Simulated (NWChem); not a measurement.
# PBE0/6-31G(d) (density fitting with weigend coulomb fitting, spherical functions) run of C6H6 (fulvene)

Aim: the vertical ionisation energy of C6H6 (fulvene) at PBE0/6-31G* (density fitting with weigend coulomb fitting, spherical functions), from 2 runs. 

The results are computed with NWChem 7.3.0.

**What was measured.**

From NIST CCCBDB, for the gas: dipole moment 0.42 D.

How close the calculation comes is told below.

### Step 1. Starting point

C6H6: 12 atoms, total charge 0, spin state singlet. SMILES: `C=C1C=CC=C1`. The coordinates come from a PBE0-D4/def2-TZVP relaxation.

Bond lengths: C1–C2 1.336 Å, C2–C3 1.465 Å, C3–C4 1.346 Å, C4–C5 1.466 Å, C2–C6 1.465 Å, C5–C6 1.346 Å, C1–H7 1.084 Å, C1–H8 1.084 Å, C3–H9 1.081 Å, C4–H10 1.082 Å, C5–H11 1.082 Å, C6–H12 1.081 Å. Some angles: C1–C2–C3 126.8°, C1–C2–C6 126.8°, C3–C2–C6 106.3°, C2–C3–C4 107.8°, C3–C4–C5 109.0°, C4–C5–C6 109.0°, C2–C6–C5 107.8°, C2–C1–H7 121.3°, C2–C1–H8 121.3°, C2–C3–H9 124.6°.

### Step 2. A single-point energy at PBE0/6-31G(d) (density fitting with weigend coulomb fitting, spherical functions)

Contents of c6h6.nw:

```
start c6h6
memory stack 880 mb heap 220 mb global 1100 mb

geometry noautosym nocenter noautoz
  C    -0.818100   -1.597600    0.906600
  C    -0.269900   -0.537800    0.305500
  C     0.652900    0.430400    0.902600
  C     0.964800    1.337500   -0.041700
  C     0.261500    0.997400   -1.282700
  C    -0.471600   -0.113400   -1.081700
  H    -1.493400   -2.259800    0.376500
  H    -0.605400   -1.830200    1.944100
  H     1.002400    0.394600    1.924400
  H     1.624900    2.186300    0.076600
  H     0.333200    1.561600   -2.202900
  H    -1.104400   -0.624200   -1.793300
end

basis spherical bse
  * library 6-31G*
end

basis "cd basis" spherical
  * library "weigend coulomb fitting"
end

dft
  xc pbe0
  grid fine
  convergence energy 1e-08
  iterations 100
  mulliken
  noprint "final vectors analysis"
end

task dft energy
```

The run is started by

```
$ nwchem c6h6.nw > c6h6.out
```

Output:

```text
[...]
          Wavefunction type:  closed shell.
          No. of atoms     :    12
          No. of electrons :    42
[...]
          Charge           :     0
          Spin multiplicity:     1
[...]
          AO basis - number of functions:    96
[...]
              XC Information
              --------------
                         PBE0 Method XC Functional
                     Hartree-Fock (Exact) Exchange  0.250
          PerdewBurkeErnzerhof Exchange Functional  0.750
            Perdew 1991 LDA Correlation Functional  1.000 local
           PerdewBurkeErnz. Correlation Functional  1.000 non-local
[...]
 d= 0,ls=0.0,diis     1   -231.8543593399 -4.34D+02  6.94D-03  3.77D-01     3.6
[...]
 d= 0,ls=0.0,diis    10   -231.9024958569 -6.18D-09  5.47D-07  3.21D-09    23.4
         Total DFT energy =     -231.902495856926
      One electron energy =     -710.646655898346
           Coulomb energy =      311.596788044530
    Exchange-Corr. energy =      -34.516189484844
 Nuclear repulsion energy =      201.663561481734
[...]
      Total Density - Mulliken Population Analysis
     ---------------------------------------------
    Atom       Charge   Shell Charges
 -----------   ------   -------------------------------------------------------
    1 C    6     6.44   2.00  0.69  2.03  0.64  1.06  0.03
    2 C    6     5.86   2.00  0.69  2.05  0.43  0.65  0.05
    3 C    6     6.18   2.00  0.68  2.06  0.51  0.89  0.04
    4 C    6     6.19   2.00  0.69  2.05  0.53  0.89  0.04
    5 C    6     6.19   2.00  0.69  2.05  0.53  0.89  0.04
    6 C    6     6.18   2.00  0.68  2.06  0.51  0.89  0.04
    7 H    1     0.81   0.52  0.29
    8 H    1     0.81   0.52  0.29
    9 H    1     0.83   0.52  0.31
   10 H    1     0.83   0.53  0.31
[...]
```

Run time: 24 s. Hardware: 1 thread of Intel Xeon 6975P-C (Granite Rapids), shared host; peak memory 0.13 GiB.

### Step 3. The doublet cation

Contents of c6h6.nw:

```
start c6h6
title "C6H6"
memory stack 880 mb heap 220 mb global 1100 mb
charge 1

geometry units angstroms noautosym nocenter noautoz
  C       -0.818100      -1.597600       0.906600
  C       -0.269900      -0.537800       0.305500
  C        0.652900       0.430400       0.902600
  C        0.964800       1.337500      -0.041700
  C        0.261500       0.997400      -1.282700
  C       -0.471600      -0.113400      -1.081700
  H       -1.493400      -2.259800       0.376500
  H       -0.605400      -1.830200       1.944100
  H        1.002400       0.394600       1.924400
  H        1.624900       2.186300       0.076600
  H        0.333200       1.561600      -2.202900
  H       -1.104400      -0.624200      -1.793300
end

basis "ao basis" spherical bse
  * library 6-31G*
end

basis "cd basis" spherical
  * library "weigend coulomb fitting"
end

dft
  xc pbe0
  mult 2
  grid fine
  convergence energy 1e-08
  iterations 100
  mulliken
  print low
end

task dft
```

The run is started by

```
$ nwchem c6h6.nw > c6h6.out
```

Output:

```text
[...]
 d= 0,ls=0.0,diis     1   -231.5363754309 -4.33D+02  4.59D-03  1.50D-01     4.0
[...]
 d= 0,ls=0.0,diis    12   -231.6041109953 -4.50D-09  2.26D-07  6.54D-10    37.1
[...]
         Total DFT energy =     -231.604110995314
      One electron energy =     -700.819654597493
           Coulomb energy =      301.766058043249
    Exchange-Corr. energy =      -34.214075922803
 Nuclear repulsion energy =      201.663561481734
[...]
      Total Density - Mulliken Population Analysis
     ---------------------------------------------
    Atom       Charge   Shell Charges
 -----------   ------   -------------------------------------------------------
    1 C    6     6.36   2.00  0.71  2.00  0.67  0.95  0.03
    2 C    6     5.94   2.00  0.69  2.08  0.44  0.70  0.04
    3 C    6     6.04   2.00  0.72  2.01  0.53  0.75  0.04
    4 C    6     6.14   2.00  0.71  2.03  0.55  0.81  0.04
    5 C    6     6.14   2.00  0.71  2.03  0.55  0.81  0.04
    6 C    6     6.04   2.00  0.72  2.01  0.53  0.75  0.04
    7 H    1     0.74   0.51  0.22
    8 H    1     0.74   0.51  0.22
    9 H    1     0.72   0.51  0.20
   10 H    1     0.72   0.51  0.21
[...]
      <S2> =      0.7627 (Exact =     0.7500)
[...]
```

Run time: 38 s. Hardware: 1 thread of Intel Xeon 6975P-C (Granite Rapids), shared host; peak memory 0.13 GiB.

### Step 4. Results

At PBE0/6-31G* (density fitting with weigend coulomb fitting, spherical functions):

```
                                          quantity          value
                        singlet C6H6: total energy  -231.90250 Eh
                       singlet C6H6: dipole moment         0.60 D
                      doublet cation: total energy  -231.60411 Eh
                              doublet cation: ⟨S²⟩          0.763
vertical ionisation energy (to the doublet cation)       8.119 eV
```

What this shows: Removing an electron at fixed nuclei costs 8.12 eV (187 kcal/mol). At PBE0/6-31G*: Experiment gives 0.42 D for the dipole moment (NIST CCCBDB), so the computed value is 0.18 D (43 %) too high.
